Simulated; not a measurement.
Molecule: NaCl (charge 0, singlet). SMILES: [Cl][Na]
Geometry from a B3LYP-D3(BJ)/def2-TZVP optimisation:
```xyz
2

Na     0.0000     0.0000    -1.4348
Cl     0.0000     0.0000     0.9284
```

B3LYP/6-31G* beside other levels, property by property. Conventions: 6-31G* and kin with 6d, 5d where marked; open shells spin-unrestricted; frozen cores in correlated levels; spin-orbit terms left out; atomisation electronic, to ground-state atoms; non-relativistic. CBS marks a two-point X^-3 extrapolation of the correlation energy; Hartree-Fock from the larger set. First-principles rows: single points at B3LYP-D3(BJ) geometries, with unscaled harmonic terms from B3LYP/6-31G* at its own minima, enthalpies of formation by atomisation with measured atoms.

Measured values: G2/97 table in ASE (Curtiss et al.); they hold spin-orbit and core effects, anharmonicity. Coupled cluster is a level with limits of its own, used here on species with T1 under 0.025 (0.045 for open shells) and stable references: CCSD(T)/CBS(def2-TZVPPD,def2-QZVPPD).

```
property                                                                    B3LYP/6-31G*  B3LYP/STO-3G  MP2/6-31G*  r2SCAN-D4/def2-TZVPD (unnamed code + dftd4)       to compare with
--------------------------------------------------------------------------  ---------------------  ---------------------  -------------------  -------------------------------------  --------------------
enthalpy of formation at 298 K (kcal/mol)                                                   -36.0                 -145.3                -33.6                                  -42.9        -43.6 measured
atomisation energy (kcal/mol)                                                                90.5                  199.8                 88.1                                   97.3  99.6 coupled cluster
Cl-Na bond dissociation enthalpy at 298 K, to Na atom + Cl atom (kcal/mol)                   90.6                  200.0                 88.2                                   97.5  99.7 coupled cluster
```

As the rows show:
- enthalpy of formation at 298 K: B3LYP/6-31G* lies 7.6 kcal/mol above the measured value.
- atomisation energy: B3LYP/6-31G* lies 9.1 kcal/mol below coupled cluster.
- Cl-Na bond dissociation enthalpy at 298 K, to Na atom + Cl atom: B3LYP/6-31G* lies 9.1 kcal/mol below coupled cluster.

The properties are those with a value to compare with, at most eight drawn at random. No case is left out for the size of its miss. Left out are saddle points of the reference geometry, anions that the best level run finds unbound, excited spin states, species near biochemistry, cases with under five habitual levels, runs that failed or whose electronic state is in doubt, and table entries that another table contradicts.
